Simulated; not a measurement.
# Methylamine (CH5N): up Jacob's ladder to CCSD(T)

Aim: compute methylamine (CH5N) with functionals from several rungs and with coupled cluster, and see how far each lands from CCSD(T) at the basis-set limit for the atomisation energy.

Program: an electronic-structure code, Gaussian basis. Level of theory: functionals in def2-TZVPP, the program's frozen cores in correlated methods. These are calculated values, not measurements.

Plan: LDA (SPW92), PBE-D4, revPBE-D4, BLYP-D4, r2SCAN-D4, B97M-V, PBE0-D4, B3LYP-D4, r2SCANh-D4, r2SCAN0-D4, HSE06-D4, BHLYP-D4, CAM-B3LYP-D4, LC-ωPBE, ωB97X-V, ωB97M-V, B2PLYP, PBE-QIDH; CCSD(T)/def2-SVP; CCSD(T)/def2-TZVPP; CCSD(T)/def2-QZVPP; extrapolation to the limit; RPA on PBE.

## Step 1: The geometry

An earlier PBE0-D4 in a triple-zeta def2 set relaxation fixed the geometry.

SMILES `CN`, 7 atoms, charge 0, spin multiplicity 1.

Atoms are counted from 1 here; the program's logs count them from 0.

Bond lengths: C1–N2 1.453 Å, C1–H3 1.100 Å, C1–H4 1.092 Å, C1–H5 1.092 Å, N2–H6 1.012 Å, N2–H7 1.012 Å. Angles: N2–C1–H3 115.4°, N2–C1–H4 109.4°, N2–C1–H5 109.4°, H3–C1–H4 107.7°, H3–C1–H5 107.7°, H4–C1–H5 106.9°, C1–N2–H6 110.6°, C1–N2–H7 110.6°, H6–N2–H7 106.7°.

## Step 2: LDA

This LDA is Slater exchange with PW92 correlation.

in.yaml

```yaml
crystal:
  periodic: [false, false, false]
  atoms:
    - {symbol: C, position_ang: [-0.473792, -0.138414, -0.281476]}
    - {symbol: N, position_ang: [0.801602, 0.390940, 0.170483]}
    - {symbol: H, position_ang: [-0.984446, -0.806354, 0.427507]}
    - {symbol: H, position_ang: [-0.327168, -0.690688, -1.212464]}
    - {symbol: H, position_ang: [-1.150545, 0.689292, -0.505452]}
    - {symbol: H, position_ang: [1.448009, -0.360593, 0.373534]}
    - {symbol: H, position_ang: [0.686340, 0.915816, 1.027857]}
basis:
  gaussian: {orbitals: def2-TZVPP}
hamiltonian: {xc: lda}
output: {orbitals: {seedname: orbitals}}
```

Launch:

```bash
dft run in.yaml --threads 2 --pin off --events-out ev --progress --plain --max-ram 32768MiB --backend cpu
```

The runs that follow: PBE-D4 (GGA); revPBE-D4 (GGA); BLYP-D4 (GGA); r2SCAN-D4 (meta-GGA); B97M-V (meta-GGA); PBE0-D4 (hybrid); B3LYP-D4 (hybrid); r2SCANh-D4 (hybrid); r2SCAN0-D4 (hybrid); HSE06-D4 (hybrid); BHLYP-D4 (hybrid); CAM-B3LYP-D4 (range-separated); LC-ωPBE (range-separated); ωB97X-V (range-separated); ωB97M-V (range-separated); B2PLYP (double hybrid); PBE-QIDH (double hybrid); CCSD(T) in def2-SVP; CCSD(T) in def2-TZVPP; CCSD(T) in def2-QZVPP; RPA on PBE orbitals.

Q: Predict the results of all the runs planned. Wanted: atomisation energy, CCSD(T)/CBS; farthest beyond LDA; mean size of error, GGA; mean size of error, meta-GGA; mean size of error, hybrid; mean size of error, range-separated; mean size of error, double hybrid; gap, smallest and largest; T1 diagnostic.

**Answer**, as computed:

| quantity | value |
| --- | --- |
| atomisation energy, CCSD(T)/CBS | 2433.0 kJ/mol |
| functionals within 12.2 kJ/mol (0.5 %) | revPBE-D4, r2SCAN-D4, B97M-V, PBE0-D4, HSE06-D4, LC-ωPBE, ωB97X-V, ωB97M-V |
| farthest beyond LDA | BHLYP-D4 (-53.0 kJ/mol) |
| mean size of error, GGA | 22.1 kJ/mol |
| mean size of error, meta-GGA | 6.6 kJ/mol |
| mean size of error, hybrid | 23.1 kJ/mol |
| mean size of error, range-separated | 12.7 kJ/mol |
| mean size of error, double hybrid | 20.2 kJ/mol |
| gap, smallest and largest | 5.46 eV (BLYP-D4), 12.88 eV (LC-ωPBE) |
| T1 diagnostic | 0.0077 |
| triples share of the correlation energy | 3.3 % |

What this shows: LDA overbinds by 329.0 kJ/mol (14 %). PBE-D4 misses by +42.8 kJ/mol. Double hybrids carry the basis error of their MP2 part in triple zeta, and no dispersion term here, so their miss is partly the set-up's. By mean error the best rung here is meta-GGA (6.6 kJ/mol) and the worst beyond LDA is hybrid (23.1 kJ/mol). The mean of the hybrids holds BHLYP, with half exact exchange. Misses under about 12.2 kJ/mol are within the doubt on the reference itself, which lacks core-valence correlation, relativity and higher excitations. Hartree-Fock recovers 72 % of the binding; the rest is correlation. CCSD(T) in def2-SVP is off by -135.7 kJ/mol, more than most functionals: a good method in a small basis is no reference. The gap grows from 5.5 to 12.9 eV across the functionals, mostly with the share of exact exchange. Against the measured enthalpy of formation, CCSD(T)/CBS is off by +3.8 kJ/mol and PBE-D4 by -39.0 kJ/mol. Left out at every level are anharmonicity, which would lower the calculated values a little, and the spin-orbit lowering of the C atoms, which would raise them a little; core-valence correlation, missing in the reference, would lower it.

**Sources of the measured values.**

Active Thermochemical Tables 1.112 reports, for the gas of CH5N at 298.15 K: enthalpy of formation -20.91 ± 0.53 kJ/mol.

Time and hardware: 21 of the runs behind this (inputs of 7 atoms) needed 0.6 to 25 s of wall time each (median 1.5 s), on 2 threads (processor not recorded). Of these: CCSD(T)/def2-SVP single point, 0.6 s; PBE0-D4/def2-TZVPP single point, 1.1 s; CAM-B3LYP-D4/def2-TZVPP single point, 1.4 s; r2SCANh-D4/def2-TZVPP single point, 1.9 s; B97M-V/def2-TZVPP single point, 3.6 s; PBE0-D4/def2-TZVP vibrational analysis, 25 s. Each time covers all that its run computed. The program was a development build.
